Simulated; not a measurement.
With r²SCAN+D4 in a plane-wave PAW code, PtS2 in the CdI2 type structure (P-3m1) relaxes to a = 3.551 Å, c = 5.203 Å. Pt has 6 nearest neighbours from 2.39 Å (octahedral); S has 3 nearest neighbours from 2.39 Å (trigonal pyramidal). Against the elements it lies at -0.46 eV/atom, with no fitted shifts.

The Kohn–Sham gap is 0.87 eV (indirect). HSE06 on the same cell gives 1.35 eV. Gap from r²SCAN+D4 with spin–orbit coupling: 0.92 eV. The electron mass is 0.21, 0.34, 0.53 mₑ (principal values). The hole mass is 0.35, 0.57, 1.7 mₑ (principal values).

An equation-of-state fit gives a bulk modulus of 22.3 GPa. Bader charges are Pt +0.53, S -0.27 e.

Measured, for comparison: gap (eV) 0.70 [bulk, cited; temperature not stated; as given in Two-dimensional noble-metal chalcogenides and phosphochalcogenides, Angew. Chem. Int. Ed. (2020), anie201914886, PMC7463173] against 0.87 (0.92 with spin–orbit coupling); HSE06 1.35; a (Å) 3.542 [temperature not stated; as given in Torbjörn Björkman, The Journal of Chemical Physics (2014), arXiv:1406.2436] against 3.551; c (Å) 5.036 [temperature not stated; as given in Torbjörn Björkman, The Journal of Chemical Physics (2014), arXiv:1406.2436] against 5.203. The calculation is for a static lattice.

Symmetry was held in the r²SCAN+D4 relaxation. No spin polarisation was allowed. The references are the lowest solids computed at this level, not always the standard phases. Scalar-relativistic: spin–orbit coupling is off unless named, which matters more the heavier the elements.

Potentials: the later of the program's two PAW sets.
